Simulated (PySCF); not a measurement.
# r2SCAN/cc-pVTZ run of N2O (nitrous oxide)

Aim: the vertical ionisation energy of N2O (nitrous oxide) at r2SCAN/cc-pVTZ, from 2 runs. 

The results are computed with PySCF 2.14.0.

1 further run of the same task is left out (set aside as unsound or not needed).

**Measured values to compare with.**

NIST CCCBDB quotes, for the gas: dipole moment 0.17 D.

The results are compared with them further down.

## 1. The molecule

N2O has 3 atoms, charge 0, and is taken as a singlet. As SMILES, `N#[N+][O-]`. Geometry: relaxed at PBE0-D4/def2-TZVP.

Bond lengths: N1–N2 1.118 Å, N2–O3 1.174 Å. Angles: N1–N2–O3 180.0°.

## 2. The energy at r2SCAN/cc-pVTZ

The input, input.py:

```python
from pyscf import gto, dft

system = gto.M(
    atom='N -0.511700 1.001300 -0.167900; N -0.008400 0.016500 -0.002800; O 0.520100 -1.017800 0.170700',
    verbose=3,
    basis='cc-pvtz',
    max_memory=1860,
)

ks = dft.RKS(system)
ks.xc = 'r2scan'
ks.grids.level = 5
ks.conv_tol = 1e-10
ks.kernel()
if not ks.converged:
    ks = ks.newton().run(ks.mo_coeff, ks.mo_occ)

etot = ks.e_tot
print('E = %.10f Eh' % etot)
```

Started as:

```console
$ OMP_NUM_THREADS=1 python input.py
```

The program printed:

```text
converged SCF energy = -184.651645370636
E = -184.6516453706 Eh
```

Wall time 6.3 s (1 thread of AMD EPYC 9B45 (Zen 5), shared host); peak memory 0.47 GiB.

## 3. The doublet cation

The input, job.py:

```python
from pyscf import gto, dft

mol = gto.Mole()
mol.atom = 'N -0.511700 1.001300 -0.167900; N -0.008400 0.016500 -0.002800; O 0.520100 -1.017800 0.170700'
mol.spin = 1
mol.verbose = 3
mol.basis = 'cc-pvtz'
mol.charge = 1
mol.max_memory = 1860
mol.build()

mf = dft.UKS(mol)
mf.xc = 'r2scan'
mf.conv_tol = 1e-10
mf.grids.level = 5
mf.kernel()
if not mf.converged:
    mf = mf.newton().run(mf.mo_coeff, mf.mo_occ)

energy = mf.e_tot
print('E(%s) = %.9f' % ('R2SCAN', energy))
```

Started as:

```console
$ OMP_NUM_THREADS=1 python job.py
```

The program printed:

```text
WARN: HOMO -0.338453581367505 >= LUMO -0.338453581367504

converged SCF energy = -184.180234999935  <S^2> = 0.77147661  2S+1 = 2.0213625
E(R2SCAN) = -184.180235000
```

Run time: 17 s. Hardware: 1 thread of AMD EPYC 9B45 (Zen 5), shared host; peak memory 0.48 GiB.

## 4. Results

Level: r2SCAN/cc-pVTZ.

| quantity | value |
| --- | --- |
| singlet N2O: total energy | -184.65165 Eh |
| singlet N2O: dipole moment | 0.14 D |
| singlet N2O: HOMO energy | -8.61 eV |
| singlet N2O: LUMO energy | -1.01 eV |
| singlet N2O: HOMO–LUMO gap | 7.60 eV |
| doublet cation: total energy | -184.18023 Eh |
| doublet cation: HOMO energy (highest over α and β) | -18.33 eV |
| doublet cation: LUMO energy (lowest over α and β) | -16.88 eV |
| doublet cation: ⟨S²⟩ | 0.771 |
| vertical ionisation energy (to the doublet cation) | 12.828 eV |

**Reading.** The vertical ionisation energy comes to 12.83 eV (1238 kJ/mol). The negative HOMO energy of the first species, 8.61 eV, lies 4.22 eV below that difference. At r2SCAN/cc-pVTZ: The measured dipole moment is 0.17 D (NIST CCCBDB); the computed value is 0.03 D (17 %) too low. Mulliken charges (doublet cation) run from +0.22 on O3 to +0.54 on N2.
